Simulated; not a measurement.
# BSiHF (quartet): one geometry, many settings at a displaced geometry (v2)

What do other methods and options give for BSiHF (quartet) at this geometry, and how long do they take?

The runs use an electronic-structure code, Gaussian basis; the settings change from run to run.

25 further runs of the same task are left out: 13 that didn't finish, 12 set aside as unsound or not needed.

### 1 What is computed

The geometry is a PBE0/def2-TZVP stationary point (not a proven minimum) with its atoms shifted at random (size 0.100 Å).

4 atoms, charge 0, spin multiplicity 4.

Atoms are counted from 1 here; the program's logs count them from 0.

Bond lengths: B1–Si2 1.846 Å, Si2–F3 1.618 Å, Si2–H4 1.401 Å. Angles: B1–Si2–F3 124.0°, B1–Si2–H4 129.7°, F3–Si2–H4 104.1°.

### 2 CCSD on UHF/cc-pVDZ

File in.yaml:

```yaml
crystal:
  periodic: [false, false, false]
  atoms:
    - {symbol: B, position_ang: [0.107167, -0.495914, 1.790315]}
    - {symbol: Si, position_ang: [-0.057707, 0.375075, 0.171556]}
    - {symbol: F, position_ang: [0.018913, -0.364220, -1.265206]}
    - {symbol: H, position_ang: [0.102022, 1.732992, -0.135353]}
basis:
  gaussian: {orbitals: cc-pVDZ}
magnetization: {spin_polarized: true, initial_magnetization: 3}
correlation: {method: ccsd, electrons: outside_noble_gas}
```

Started as:

```console
dft run in.yaml --threads 1 --pin off --events-out ev --progress --plain --max-ram 2393MiB
```

The log of the run, cut to the lines that bear on the results:

```text
Functional definition: HF
  name "HF"
  cite "Fock, Z. Phys. 61, 126 (1930) doi:10.1007/BF01340294"
  parent pbe
[...]
489 factors; integrals over basis functions are off by at most 9.7e-4 eV
[...]
mean field -11252.83990048 eV, -413.5342388936 hartree, gradient 5.8e-6 eV, S^2 3.755636; 1 other end points of the search recorded, 0 dependent functions left out
determinant -11252.83990048 eV, -413.5342388936 hartree, with singles and doubles -11261.81827971 eV, -413.8641882447 hartree
determinant -11250.58649476 eV, -413.4514277612 hartree, with singles and doubles -11259.27800187 eV, -413.7708347559 hartree
7 core orbitals not correlated: weight in the atoms' cores, before any rotation towards them, 1.000 or more for the frozen orbitals, at most 0.000 for the correlated occupied ones
reference -11252.83990048 eV, -413.5342388936 hartree; 9, 6 occupied and 35, 38 virtual orbitals, 489 factors
second order -8.27904196 eV of doubles, -0.00000000 eV of singles
cycle   1  -8.97953006 eV  change   -1.2e-3 eV  update   1.2e-3
[...]
cycle   8  -8.97991419 eV  change    1.2e-5 eV  update   7.4e-6
Total energy: -11261.81981466 eV, -413.8642446532 hartree
```

Wall time 1.9 s (1 thread of Arm Neoverse V2, shared host).

From the report: ⟨S²⟩ of the determinant 3.756 (pure quartet: 3.75); correlation -8.9799 eV; T1 0.020; largest double amplitude 0.04.

### 3 BCCD on ROHF/def2-SVP

Edit in.yaml of step 2 so:

```diff
@@ -8,4 +8,6 @@
 basis:
-  gaussian: {orbitals: cc-pVDZ}
-magnetization: {spin_polarized: true, initial_magnetization: 3}
-correlation: {method: ccsd, electrons: outside_noble_gas}
+  gaussian: {orbitals: def2-SVP, point_charges: [{charge: 0.50, position_ang: [2.831, -0.207, -0.549]}]}
+magnetization: {spin_polarized: false, initial_magnetization: 3}
+correlation: {method: bccd, electrons: valence, diis_vectors: 4}
+scf: {omitted_lower_state_checks: [cluster_reference]}
+output: {forces: true}
```

The command is unchanged.

The log of the run, cut to the lines that bear on the results:

```text
Functional definition: HF
  name "HF"
  cite "Fock, Z. Phys. 61, 126 (1930) doi:10.1007/BF01340294"
  parent pbe
[...]
489 factors; integrals over basis functions are off by at most 1.1e-3 eV
[...]
mean field -11247.37444323 eV, -413.3333870446 hartree, gradient 2.4e-6 eV, S^2 3.750000; 0 other end points of the search recorded, 0 dependent functions left out
7 core orbitals not correlated: weight in the atoms' cores, before any rotation towards them, 1.000 or more for the frozen orbitals, at most 0.000 for the correlated occupied ones
reference -11247.37444323 eV, -413.3333870446 hartree; 9, 6 occupied and 35, 38 virtual orbitals, 489 factors
second order -8.26267108 eV of doubles, -0.02628022 eV of singles
cycle   1  -8.62865250 eV  change   -3.4e-1 eV  update   8.2e-2
[...]
cycle  17  -8.93584983 eV  change   -3.7e-7 eV  update   1.0e-6
[...]
Total energy: -11256.31029306 eV, -413.6617734688 hartree
Atom 0 at     0.107167    -0.495914     1.790315 Å, force    -0.029741    -0.156654     0.285680 eV/Å
Atom 1 at    -0.057707     0.375075     0.171556 Å, force    -0.073512    -1.277274     0.446977 eV/Å
Atom 2 at     0.018913    -0.364220    -1.265206 Å, force     0.054164    -0.128302    -0.310214 eV/Å
Atom 3 at     0.102022     1.732992    -0.135353 Å, force    -0.003243     1.658559    -0.379008 eV/Å
Dipole moment:    -0.226062     0.333396     0.040398 e Å
Checks for a lower state left out: cluster_reference
```

Run time: 4.7 s. Hardware: 1 thread of Arm Neoverse V2, shared host.

From the report: correlation -8.9358 eV; largest double amplitude 0.05.

### 4 HF/cc-pVDZ

File in.yaml:

```yaml
crystal:
  periodic: [false, false, false]
  atoms:
    - {symbol: B, position_ang: [0.107167, -0.495914, 1.790315]}
    - {symbol: Si, position_ang: [-0.057707, 0.375075, 0.171556]}
    - {symbol: F, position_ang: [0.018913, -0.364220, -1.265206]}
    - {symbol: H, position_ang: [0.102022, 1.732992, -0.135353]}
basis:
  gaussian: {orbitals: cc-pVDZ}
magnetization: {spin_polarized: false, initial_magnetization: 3}
hamiltonian: {xc: hf}
accuracy: high
output: {orbitals: {seedname: orbitals}}
```

Launched as before.

The log of the run:

```text
Functional definition: HF
  name "HF"
  cite "Fock, Z. Phys. 61, 126 (1930) doi:10.1007/BF01340294"
  parent pbe
  exchange = exact_x
  correlation = 0
1074 factors; integrals over basis functions are off by at most 3.6e-9 eV
mean field evaluation 1: about -11250.0519 eV, gradient 2.4e1 eV
mean field evaluation 2: about -11250.1048 eV, gradient 2.4e1 eV
mean field evaluation 4: about -11252.6019 eV, gradient 2.9e0 eV
mean field evaluation 8: about -11252.7913 eV, gradient 3.8e-1 eV
mean field evaluation 16: about -11252.7947 eV, gradient 1.4e-6 eV
mean field -11252.79468057 eV, -413.5325770929 hartree, gradient 3.9e-8 eV, S^2 3.750000; 0 other end points of the search recorded, 0 dependent functions left out
reference -11252.79468057 eV, -413.5325770929 hartree; 16, 13 occupied and 35, 38 virtual orbitals, 1074 factors
Total energy: -11252.79468057 eV, -413.5325770929 hartree
```

It took 0.66 s on 1 thread of Arm Neoverse V2, shared host.

### 5 HF/cc-pVDZ

Edit in.yaml of step 4 so:

```diff
@@ -11,3 +11,2 @@
 hamiltonian: {xc: hf}
-accuracy: high
 output: {orbitals: {seedname: orbitals}}
```

Same command.

The log of the run:

```text
Functional definition: HF
  name "HF"
  cite "Fock, Z. Phys. 61, 126 (1930) doi:10.1007/BF01340294"
  parent pbe
  exchange = exact_x
  correlation = 0
489 factors; integrals over basis functions are off by at most 9.7e-4 eV
mean field evaluation 1: about -11250.0344 eV, gradient 2.4e1 eV
mean field evaluation 2: about -11250.1031 eV, gradient 2.4e1 eV
mean field evaluation 4: about -11252.6000 eV, gradient 2.9e0 eV
mean field evaluation 8: about -11252.7912 eV, gradient 3.8e-1 eV
mean field evaluation 16: about -11157.5133 eV, gradient 1.5e2 eV
mean field -11252.79456353 eV, -413.5325727917 hartree, gradient 7.8e-5 eV, S^2 3.750000; 0 other end points of the search recorded, 0 dependent functions left out
reference -11252.79456353 eV, -413.5325727917 hartree; 16, 13 occupied and 35, 38 virtual orbitals, 489 factors
Total energy: -11252.79456353 eV, -413.5325727917 hartree
```

It took 0.3 s on 1 thread of Arm Neoverse V2, shared host.

### 6 BCCD on ROHF/STO-3G

Edit in.yaml of step 5 so:

```diff
@@ -8,5 +8,5 @@
 basis:
-  gaussian: {orbitals: cc-pVDZ}
+  gaussian: {orbitals: STO-3G}
 magnetization: {spin_polarized: false, initial_magnetization: 3}
-hamiltonian: {xc: hf}
-output: {orbitals: {seedname: orbitals}}
+correlation: {method: bccd, electrons: outside_noble_gas}
+scf: {lower_state_search: full}
```

The command is unchanged.

The log of the run, cut to the lines that bear on the results:

```text
Functional definition: HF
  name "HF"
  cite "Fock, Z. Phys. 61, 126 (1930) doi:10.1007/BF01340294"
  parent pbe
[...]
241 factors; integrals over basis functions are off by at most 5.2e-5 eV
[...]
mean field -11112.92931359 eV, -408.3926196603 hartree, gradient 1.7e-6 eV, S^2 3.750000; 7 other end points of the search recorded, 0 dependent functions left out
determinant -11112.92931359 eV, -408.3926196603 hartree, with singles and doubles -11115.24988087 eV, -408.4778989348 hartree
determinant -11111.02814907 eV, -408.3227531530 hartree, with singles and doubles -11112.97975451 eV, -408.3944733299 hartree
7 core orbitals not correlated: weight in the atoms' cores, before any rotation towards them, 0.999 or more for the frozen orbitals, at most 0.000 for the correlated occupied ones
reference -11112.92931359 eV, -408.3926196603 hartree; 9, 6 occupied and 4, 7 virtual orbitals, 241 factors
second order -1.64114613 eV of doubles, -0.01180961 eV of singles
cycle   1  -2.30316081 eV  change    1.7e-2 eV  update   1.5e-2
[...]
cycle  10  -2.29038418 eV  change    1.1e-5 eV  update   1.8e-5
Total energy: -11115.21969776 eV, -408.4767897263 hartree
```

It took 0.39 s on 1 thread of Arm Neoverse V2, shared host.

From the report: correlation -2.2904 eV; largest double amplitude 0.07.

### 7 CCSDT on ROHF/STO-3G

Edit in.yaml of step 6 so:

```diff
@@ -10,3 +10,4 @@
 magnetization: {spin_polarized: false, initial_magnetization: 3}
-correlation: {method: bccd, electrons: outside_noble_gas}
-scf: {lower_state_search: full}
+correlation: {method: ccsdt, electrons: all, diis_vectors: 12}
+scf: {omitted_lower_state_checks: [cluster_reference]}
+output: {forces: true}
```

The command is unchanged.

The log of the run, cut to the lines that bear on the results:

```text
Functional definition: HF
  name "HF"
  cite "Fock, Z. Phys. 61, 126 (1930) doi:10.1007/BF01340294"
  parent pbe
[...]
351 factors; integrals over basis functions are off by at most 3.2e-8 eV
[...]
mean field -11112.92944172 eV, -408.3926243693 hartree, gradient 1.8e-6 eV, S^2 3.750000; 0 other end points of the search recorded, 0 dependent functions left out
reference -11112.92944172 eV, -408.3926243693 hartree; 16, 13 occupied and 4, 7 virtual orbitals, 351 factors
second order -1.73599173 eV of doubles, -0.01203219 eV of singles
cycle   1  -2.08404294 eV  change   -3.4e-1 eV  update   8.8e-2
[...]
cycle  21  -2.54250879 eV  change   -1.7e-8 eV  update   8.1e-7
[...]
Total energy: -11115.47195051 eV, -408.4860598439 hartree
Atom 0 at     0.107167    -0.495914     1.790315 Å, force    -0.114157     0.281873    -0.518077 eV/Å
Atom 1 at    -0.057707     0.375075     0.171556 Å, force     0.025805    -1.289143     1.659803 eV/Å
Atom 2 at     0.018913    -0.364220    -1.265206 Å, force    -0.017009    -0.574089    -0.903539 eV/Å
Atom 3 at     0.102022     1.732992    -0.135353 Å, force     0.105361     1.581358    -0.238188 eV/Å
Dipole moment:    -0.051297     0.151148    -0.104096 e Å
Checks for a lower state left out: cluster_reference
```

Run time: 13 s. Hardware: 1 thread of Arm Neoverse V2, shared host.

From the report: correlation -2.5425 eV; T1 0.019; largest double amplitude 0.07.

### 8 CCSD on ROHF/cc-pVDZ

Edit in.yaml of step 7 so:

```diff
@@ -8,6 +8,4 @@
 basis:
-  gaussian: {orbitals: STO-3G}
+  gaussian: {orbitals: cc-pVDZ, point_charges: [{charge: -1.00, position_ang: [2.793, -0.457, -0.248]}]}
 magnetization: {spin_polarized: false, initial_magnetization: 3}
-correlation: {method: ccsdt, electrons: all, diis_vectors: 12}
-scf: {omitted_lower_state_checks: [cluster_reference]}
-output: {forces: true}
+correlation: {method: ccsd, electrons: valence}
```

Same command.

The log of the run, cut to the lines that bear on the results:

```text
Functional definition: HF
  name "HF"
  cite "Fock, Z. Phys. 61, 126 (1930) doi:10.1007/BF01340294"
  parent pbe
[...]
489 factors; integrals over basis functions are off by at most 9.7e-4 eV
[...]
mean field -11253.39687066 eV, -413.5547071703 hartree, gradient 4.3e-6 eV, S^2 3.750000; 1 other end points of the search recorded, 0 dependent functions left out
determinant -11253.39687066 eV, -413.5547071703 hartree, with singles and doubles -11262.41195719 eV, -413.8860054899 hartree
determinant -11251.20535944 eV, -413.4741706184 hartree, with singles and doubles -11259.92309607 eV, -413.7945415307 hartree
7 core orbitals not correlated: weight in the atoms' cores, before any rotation towards them, 1.000 or more for the frozen orbitals, at most 0.000 for the correlated occupied ones
reference -11253.39687066 eV, -413.5547071703 hartree; 9, 6 occupied and 35, 38 virtual orbitals, 489 factors
second order -8.30152009 eV of doubles, -0.03144770 eV of singles
cycle   1  -9.01623569 eV  change   -1.1e-3 eV  update   1.3e-3
[...]
cycle   8  -9.01659111 eV  change    1.5e-5 eV  update   8.1e-6
Total energy: -11262.41346177 eV, -413.8860607818 hartree
```

It took 2.1 s on 1 thread of Arm Neoverse V2, shared host.

From the report: correlation -9.0166 eV; T1 0.021; largest double amplitude 0.04.

### 9 BCCD on ROHF/def2-SVP

Edit in.yaml of step 8 so:

```diff
@@ -8,4 +8,4 @@
 basis:
-  gaussian: {orbitals: cc-pVDZ, point_charges: [{charge: -1.00, position_ang: [2.793, -0.457, -0.248]}]}
+  gaussian: {orbitals: def2-SVP}
 magnetization: {spin_polarized: false, initial_magnetization: 3}
-correlation: {method: ccsd, electrons: valence}
+correlation: {method: bccd, electrons: outside_noble_gas, diis_vectors: 12}
```

Same command.

The log of the run, cut to the lines that bear on the results:

```text
Functional definition: HF
  name "HF"
  cite "Fock, Z. Phys. 61, 126 (1930) doi:10.1007/BF01340294"
  parent pbe
[...]
489 factors; integrals over basis functions are off by at most 1.1e-3 eV
[...]
mean field -11247.46075858 eV, -413.3365590749 hartree, gradient 2.0e-6 eV, S^2 3.750000; 0 other end points of the search recorded, 0 dependent functions left out
7 core orbitals not correlated: weight in the atoms' cores, before any rotation towards them, 1.000 or more for the frozen orbitals, at most 0.000 for the correlated occupied ones
reference -11247.46075858 eV, -413.3365590749 hartree; 9, 6 occupied and 35, 38 virtual orbitals, 489 factors
second order -8.26141273 eV of doubles, -0.02578179 eV of singles
cycle   1  -8.62578096 eV  change   -3.4e-1 eV  update   8.2e-2
[...]
cycle  12  -8.93063627 eV  change   -7.9e-6 eV  update   1.4e-5
Total energy: -11256.39139484 eV, -413.6647539044 hartree
```

Wall time 1.7 s (1 thread of Arm Neoverse V2, shared host).

From the report: correlation -8.9306 eV; largest double amplitude 0.05.

### 10 CASCI(7,8)/STO-3G

Edit in.yaml of step 9 so:

```diff
@@ -8,4 +8,5 @@
 basis:
-  gaussian: {orbitals: def2-SVP}
+  gaussian: {orbitals: STO-3G}
 magnetization: {spin_polarized: false, initial_magnetization: 3}
-correlation: {method: bccd, electrons: outside_noble_gas, diis_vectors: 12}
+hamiltonian: {pseudopotentials: {relativity: none}}
+correlation: {active_space: {window: {electrons: 7, orbitals: 8}, fixed_orbitals: true}}
```

Launched as before.

The log of the run:

```text
Functional definition: HF
  name "HF"
  cite "Fock, Z. Phys. 61, 126 (1930) doi:10.1007/BF01340294"
  parent pbe
  exchange = exact_x
  correlation = 0
241 factors; integrals over basis functions are off by at most 5.2e-5 eV
mean field evaluation 1: about -11109.5589 eV, gradient 1.8e1 eV
mean field evaluation 2: about -11109.6000 eV, gradient 1.8e1 eV
mean field evaluation 4: about -11112.8262 eV, gradient 2.3e0 eV
mean field evaluation 8: about -11112.9308 eV, gradient 5.8e-4 eV
mean field -11112.92931359 eV, -408.3926196603 hartree, gradient 1.7e-6 eV, S^2 3.750000; 0 other end points of the search recorded, 0 dependent functions left out
reference -11112.92931359 eV, -408.3926196603 hartree; 16, 13 occupied and 4, 7 virtual orbitals, 241 factors
state -11113.31426748 eV, -408.4067664550 hartree
Total energy: -11113.31426748 eV, -408.4067664550 hartree
```

It took 0.15 s on 1 thread of Arm Neoverse V2, shared host.

From the report: 1,568 determinants; active occupations 2.00, 1.99, 1.00, 0.99, 0.99, 0.01, 0.01, 0.01.

### 11 The runs in one table

Where basis and cores are those of an earlier UCCSDT(Q)/cc-pVDZ run (-11262.0838 eV), and the state is the same kind, the miss against it is given.

| level | correlated | functions | energy (eV) | from UCCSDT(Q) (meV) | time |
| --- | --- | --- | --- | --- | --- |
| CCSD on UHF/cc-pVDZ | outside noble gas | 51 | -11261.8198 | 264.0 | 1.9 s |
| BCCD on ROHF/def2-SVP (beside a point charge) | valence | 51 | -11256.3103 |  | 4.7 s |
| HF/cc-pVDZ |  | 51 | -11252.7947 | 9289.1 | 0.66 s |
| HF/cc-pVDZ |  | 51 | -11252.7946 | 9289.3 | 0.3 s |
| BCCD on ROHF/STO-3G | outside noble gas | 20 | -11115.2197 |  | 0.39 s |
| CCSDT on ROHF/STO-3G | all | 20 | -11115.4720 |  | 13 s |
| CCSD on ROHF/cc-pVDZ (beside a point charge) | valence | 51 | -11262.4135 |  | 2.1 s |
| BCCD on ROHF/def2-SVP | outside noble gas | 51 | -11256.3914 |  | 1.7 s |
| CASCI(7,8)/STO-3G |  | 20 | -11113.3143 |  | 0.15 s |

### 12 Summary of results

```
quantity                       value
    runs                           9
quickest   CASCI(7,8)/STO-3G, 0.15 s
 slowest  CCSDT on ROHF/STO-3G, 13 s
```

**Reading.** Total energies in different bases, with other cores or another treatment of relativity can't be set against each other. CCSDT on ROHF/STO-3G took 83 times as long as CASCI(7,8)/STO-3G; the jobs differ in more than the method. Hartree-Fock, CASSCF and CASCI lack dynamic correlation by design.
